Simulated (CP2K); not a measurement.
**H2O (water) at PM6**

Aim: the vertical singlet–triplet gap of H2O (water) at PM6, from 2 runs. 

Program for the calculation: CP2K 2026.2.

4 further runs of the same task are left out: 4 set aside as unsound or not needed.

**The experiment to reproduce.**

NIST CCCBDB quotes, for the gas: dipole moment 1.85 D.

The runs below are set against these values where they give the same quantity.

## 1. The molecule

H2O: 3 atoms, total charge 0, spin state singlet. As SMILES, `O`. The shape is that of a PBE0-D4/def2-TZVP optimisation.

Bond lengths: O1–H2 0.960 Å, O1–H3 0.960 Å. Angles: H2–O1–H3 105.1°.

## 2. A single-point energy at PM6

Contents of qs.inp:

```
&GLOBAL
 PROJECT qs
 RUN_TYPE ENERGY
 PRINT_LEVEL MEDIUM
&END GLOBAL

&FORCE_EVAL
 METHOD QUICKSTEP
 &DFT
  &QS
   METHOD PM6
   EPS_DEFAULT 1.0E-10
   &SE
    &COULOMB
     CUTOFF [angstrom] 50
     RC_RANGE [angstrom] 0
    &END COULOMB
    &EXCHANGE
     CUTOFF [angstrom] 50
     RC_RANGE [angstrom] 0
    &END EXCHANGE
   &END SE
  &END QS
  &POISSON
   PERIODIC NONE
   POISSON_SOLVER ANALYTIC
  &END POISSON
  &SCF
   SCF_GUESS ATOMIC
   EPS_SCF 1.0E-07
   MAX_SCF 100
   &DIAGONALIZATION
    ALGORITHM STANDARD
   &END DIAGONALIZATION
   &MIXING
    METHOD DIRECT_P_MIXING
    ALPHA 0.4
   &END MIXING
  &END SCF
  &PRINT
   &MOMENTS
    PERIODIC F
    REFERENCE COM
    MAX_MOMENT 1
   &END MOMENTS
   &MO ON
    ENERGIES T
    OCCUPATION_NUMBERS T
    NDIGITS 6
    &EACH
     QS_SCF 0
    &END EACH
    ADD_LAST NUMERIC
   &END MO
   &HIRSHFELD OFF
   &END HIRSHFELD
  &END PRINT
 &END DFT
 &SUBSYS
  &CELL
   ABC 12.8 13.3 12.5
   PERIODIC NONE
  &END CELL
  &COORD
   UNIT bohr
   O     -0.5720201     0.3783232    -0.2656955
   H      0.8815572     1.0363258     0.5958306
   H     -0.3095371    -1.4146490    -0.3301352
  &END COORD
  &TOPOLOGY
   &CENTER_COORDINATES
   &END CENTER_COORDINATES
  &END TOPOLOGY
 &END SUBSYS
&END FORCE_EVAL
```

Launch:

```
$ OMP_NUM_THREADS=1 cp2k.psmp -i qs.inp -o qs.out
```

The log of the run:

```text
CP2K| version string:                                       CP2K version 2026.2
[...]
 GLOBAL| Method name                                                        CP2K
[...]
 GLOBAL| Run type                                                         ENERGY
[...]
                             - Atoms:                                          3
[...]
                             - Spherical basis functions:                      6
[...]
 Number of electrons:                                                          8
[...]
     1 P_Mix/Diag. 0.40E+00    0.0     0.75808627       -10.0070406283 -1.00E+01
[...]
    13 DIIS/Diag.  0.68E-09    0.0     0.00000002       -11.7256234516 -2.03E-13
  *** SCF run converged in    13 steps ***
  Core-core repulsion energy [eV]:                            138.38730693646028
  Core Hamiltonian energy [eV]:                              -548.51016742667821
  Two-electron integral energy [eV]:                          182.10483958411012
  Electronic energy [eV]:                                    -457.45774763462310
  Total energy [eV]:                                         -319.07044069816283
  Atomic reference energy [eV]:                               316.72256923991046
  Heat of formation [kcal/mol]:                               -54.14320635593516
[...]
 SE_DIPOLE| Moment [Debye]         -1.64373399       1.08712712      -0.76349266
 SE_DIPOLE| Derivative [a.u.]       0.00000000       0.00000000       0.00000000
 ENERGY| Total FORCE_EVAL ( QS ) energy [hartree]            -11.725623451571948
[...]
```

Run time: 0.26 s. Hardware: 1 thread of Arm Neoverse V1, shared host.

## 3. The triplet, same level

Contents of molecule.inp:

```
&FORCE_EVAL
 METHOD QUICKSTEP
 &DFT
  MULTIPLICITY 3
  UKS T
  &QS
   METHOD PM6
   EPS_DEFAULT 1.0E-10
   &SE
    &COULOMB
     CUTOFF [angstrom] 50
     RC_RANGE [angstrom] 0
    &END COULOMB
    &EXCHANGE
     CUTOFF [angstrom] 50
     RC_RANGE [angstrom] 0
    &END EXCHANGE
   &END SE
  &END QS
  &POISSON
   PERIODIC NONE
   POISSON_SOLVER ANALYTIC
  &END POISSON
  &SCF
   SCF_GUESS ATOMIC
   EPS_SCF 1.0E-07
   MAX_SCF 100
   &DIAGONALIZATION
    ALGORITHM STANDARD
   &END DIAGONALIZATION
   &MIXING
    METHOD DIRECT_P_MIXING
    ALPHA 0.4
   &END MIXING
  &END SCF
  &PRINT
   &MOMENTS
    PERIODIC F
    REFERENCE COM
    MAX_MOMENT 1
   &END MOMENTS
   &MO ON
    ENERGIES T
    OCCUPATION_NUMBERS T
    NDIGITS 6
    &EACH
     QS_SCF 0
    &END EACH
    ADD_LAST NUMERIC
   &END MO
   &HIRSHFELD OFF
   &END HIRSHFELD
  &END PRINT
 &END DFT
 &SUBSYS
  &CELL
   ABC 12.8 13.3 12.5
   PERIODIC NONE
  &END CELL
  &COORD
   UNIT bohr
   O     -0.5720201     0.3783232    -0.2656955
   H      0.8815572     1.0363258     0.5958306
   H     -0.3095371    -1.4146490    -0.3301352
  &END COORD
  &TOPOLOGY
   &CENTER_COORDINATES
   &END CENTER_COORDINATES
  &END TOPOLOGY
 &END SUBSYS
&END FORCE_EVAL

&GLOBAL
 PROJECT_NAME molecule
 RUN_TYPE ENERGY
 PRINT_LEVEL MEDIUM
&END GLOBAL
```

Launch:

```
$ OMP_NUM_THREADS=1 cp2k.psmp molecule.inp > molecule.out
```

The log of the run:

```text
CP2K| version string:                                       CP2K version 2026.2
[...]
 GLOBAL| Method name                                                        CP2K
[...]
 GLOBAL| Run type                                                         ENERGY
[...]
                             - Atoms:                                          3
[...]
                             - Spherical basis functions:                      6
[...]
 Number of electrons:                                                          5
[...]
     1 P_Mix/Diag. 0.40E+00    0.0     0.56148064       -10.0070406283 -1.00E+01
[...]
    16 DIIS/Diag.  0.79E-07    0.0     0.00000005       -11.5201759585 -9.95E-14
  *** SCF run converged in    16 steps ***
  Core-core repulsion energy [eV]:                            138.38730693646028
  Core Hamiltonian energy [eV]:                              -502.14593297319095
  Two-electron integral energy [eV]:                          100.55739187203044
  Electronic energy [eV]:                                    -451.86723703717576
  Total energy [eV]:                                         -313.47993010071548
  Atomic reference energy [eV]:                               316.72256923991046
  Heat of formation [kcal/mol]:                                74.77704089556431
[...]
 SE_DIPOLE| Moment [Debye]          0.02504165      -0.01624287       0.01166824
 SE_DIPOLE| Derivative [a.u.]       0.00000000       0.00000000       0.00000000
 ENERGY| Total FORCE_EVAL ( QS ) energy [hartree]            -11.520175958459600
[...]
```

Wall time 0.28 s (1 thread of Arm Neoverse V1, shared host).

## 4. Summary of results

Level: PM6.

```
                                        quantity           value
                           singlet: total energy    -11.72562 Eh
                          singlet: dipole moment          2.11 D
                            singlet: HOMO energy       -11.83 eV
                      singlet: heat of formation  -54.1 kcal/mol
                           triplet: total energy    -11.52018 Eh
                          triplet: dipole moment          0.03 D
     triplet: HOMO energy (highest over α and β)        -6.06 eV
                      triplet: heat of formation   74.8 kcal/mol
vertical energy of the triplet above the singlet        5.591 eV
```

At this shape the triplet lies 5.59 eV (129 kcal/mol) above the singlet. Experiment gives 1.85 D for the dipole moment (NIST CCCBDB), so the computed value is 0.26 D (14 %) too high.
